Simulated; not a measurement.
# InH2F: reading failed and doubtful runs

Aim: try 2 inputs for InH2F as typed, read how each ends, and find what has to change.

Method: the settings change from run to run; program: unnamed code, Gaussian basis.

1 further run of the same task is left out (set aside as unsound or not needed). Runs told in other sessions of the task aren't counted.

## Step 1: The relaxed structure

An earlier PBE0-D4 in a triple-zeta def2 set relaxation fixed the geometry. In takes a core potential in def2 sets; no spin-orbit term is included.

4 atoms, charge 0, spin multiplicity 1.

Atoms are counted from 1 here; the program's logs count them from 0.

Bond lengths: In1–H2 1.702 Å, In1–H3 1.702 Å, In1–F4 1.961 Å. Angles: H2–In1–H3 139.1°, H2–In1–F4 110.4°, H3–In1–F4 110.4°.

## Step 2: Input 1

Input file in.yaml:

```yaml
crystal:
  periodic: [false, false, false]
  atoms:
    - {symbol: In, position_ang: [0.089831, 0.090644, -0.014339]}
    - {symbol: H, position_ang: [1.233766, -0.124553, 0.011655]}
    - {symbol: H, position_ang: [-0.586367, 0.881012, -0.030850]}
    - {symbol: F, position_ang: [-0.623643, -1.043952, 0.014495]}
basis:
  gaussian: {orbitals: def2-mTZVPP, fitting: {mean_field: def2-universal-jkfit}}
magnetization: {spin_polarized: true, initial_magnetization: 2}
hamiltonian: {xc: {name: wB97X-V}}
scf: {lower_state_search: light}
output: {forces: true}
```

The run is started by

```bash
$ dft run in.yaml --threads 4 --pin off --events-out ev --progress --plain --max-ram 3916MiB
```

The log of the run:

```text
Functional definition: wB97X-V
  name "wB97X-V"
  cite "Mardirossian & Head-Gordon, Phys. Chem. Chem. Phys. 16, 9904 (2014) doi:10.1039/C3CP54374A"
  cite "Becke, J. Chem. Phys. 107, 8554 (1997) doi:10.1063/1.475007"
  cite "Vydrov & Van Voorhis, J. Chem. Phys. 133, 244103 (2010) doi:10.1063/1.3521275"
  parameter omega = 0.3/bohr
  parameter cx = 0.167
  parameter cx1 = 0.603
  parameter cx2 = 1.194
  parameter css0 = 0.556
  parameter css1 = -0.257
  parameter cos0 = 1.219
  parameter cos1 = -1.850
  parameter b = 6.0
  parameter c = 0.01
  exchange = spin_sum(e_x_unif_sr(omega)*poly(b97_u_x, 1 - cx, cx1, cx2)) + cx*exact_x_sr(omega) + exact_x_lr(omega)
  correlation = spin_sum(e_c_pw_same_spin*poly(b97_u_same, css0, css1))
      + integral(e_c_pw_opposite_spin*poly(b97_u_opposite, cos0, cos1)) + vv10(b, c)
331 factors; integrals over basis functions are off by at most 1.6e0 eV
331 factors; integrals over basis functions are off by at most 2.7e-5 eV
mean field evaluation 1: about -7887.7342 eV, gradient 3.1e1 eV
mean field evaluation 2: about -7887.2921 eV, gradient 3.5e1 eV
mean field evaluation 4: about -7890.2768 eV, gradient 1.2e0 eV
mean field evaluation 8: about -7890.2963 eV, gradient 1.7e-1 eV
mean field evaluation 16: about -7890.3017 eV, gradient 3.2e-4 eV
mean field -7890.30173052 eV, -289.9632403579 hartree, gradient 3.0e-5 eV, S^2 2.004017; 2 other end points of the search recorded, 0 dependent functions left out
the calculation of the forces begins
reference -7890.30173259 eV, -289.9632404341 hartree; 17, 15 occupied and 53, 55 virtual orbitals, 331 factors
Total energy: -7890.30173259 eV, -289.9632404341 hartree
Atom 0 at     0.089831     0.090644    -0.014339 Å, force    43.310540    39.007248    -1.605116 eV/Å
Atom 1 at     1.233766    -0.124553     0.011655 Å, force    25.139034    -2.274554     0.520399 eV/Å
Atom 2 at    -0.586367     0.881012    -0.030850 Å, force   -24.676208    30.745687    -0.607663 eV/Å
Atom 3 at    -0.623643    -1.043952     0.014495 Å, force   -43.773365   -67.478381     1.692380 eV/Å
Dipole moment:    -0.183340    -0.058445     0.014433 e Å
```

Wall time 2.8 s (4 threads of Arm Neoverse V1, shared host).

**Diagnosis.** The run converged, but a converged run isn't a right one. The geometry is squeezed well below its size. The shortest distance is 1.04 Å (In1–H3), against 1.70 Å in the relaxed molecule. It also asks for charge 0 and multiplicity 3, another species or state than the molecule above. Its coordinates are also moved off the relaxed structure (shortest distance 1.04 Å, against 1.70 Å), and have to be restored too. Its energy is no property of the relaxed molecule. Cure: use the relaxed coordinates, and set charge and spin to those of the species named.

## Step 3: Input 2

Input file in.yaml:

```yaml
crystal:
  periodic: [false, false, false]
  atoms:
    - {symbol: In, position_ang: [0.099158, 0.165605, -0.000590]}
    - {symbol: H, position_ang: [1.773175, -0.143805, 0.014396]}
    - {symbol: H, position_ang: [-0.908218, -1.216829, 0.055383]}
    - {symbol: F, position_ang: [-0.908218, -1.516829, 0.005383]}
basis:
  gaussian: {orbitals: def2-TZVP}
hamiltonian: {xc: {name: BHLYP}, dispersion: d4}
```

Launched as before.

The log of the run:

```text
Functional definition: BHLYP
  name "BHLYP"
  cite "Becke, J. Chem. Phys. 98, 1372 (1993) doi:10.1063/1.464304"
  cite "Becke, Phys. Rev. A 38, 3098 (1988) doi:10.1103/PhysRevA.38.3098"
  cite "Lee, Yang & Parr, Phys. Rev. B 37, 785 (1988) doi:10.1103/PhysRevB.37.785"
  parameter a = 0.5
  exchange = (1 - a)*b88_x + a*exact_x
  correlation = lyp_c
788 factors; their error is unknown
mean field evaluation 1: about -7813.4012 eV, gradient 8.2e1 eV
mean field evaluation 2: about -7814.6577 eV, gradient 7.1e1 eV
mean field evaluation 4: about -7820.5201 eV, gradient 1.4e0 eV
mean field evaluation 8: about -7820.6670 eV, gradient 1.2e-1 eV
mean field evaluation 16: about -7820.6670 eV, gradient 4.7e-5 eV
mean field -7820.66700595 eV, -287.4042114303 hartree, gradient 4.7e-5 eV, S^2 0.000000; 0 other end points of the search recorded, 0 dependent functions left out
reference -7820.66715652 eV, -287.4042169637 hartree; 16, 16 occupied and 77, 77 virtual orbitals, 788 factors
Total energy: -7820.71716135 eV, -287.4060546072 hartree
```

It took 0.55 s on 4 threads of Arm Neoverse V1, shared host.

What is wrong: The run converged, but a converged run isn't a right one. One atom was put on top of another. The shortest distance is 0.30 Å (H3–F4), against 1.70 Å in the relaxed molecule. Its energy is no property of the relaxed molecule. Fix: restore the atom's position.

## Step 4: How the tries ended

| input | level | ended | cause | time |
| --- | --- | --- | --- | --- |
| 1 | wB97X-V/def2-mTZVPP | converged | the geometry is squeezed well below its size | 2.8 s |
| 2 | BHLYP/def2-TZVP | converged | one atom was put on top of another | 0.55 s |

2 converged. The dangerous case is the input that converges on a wrong geometry, charge, spin, basis or grid: often only a look at the input shows it.
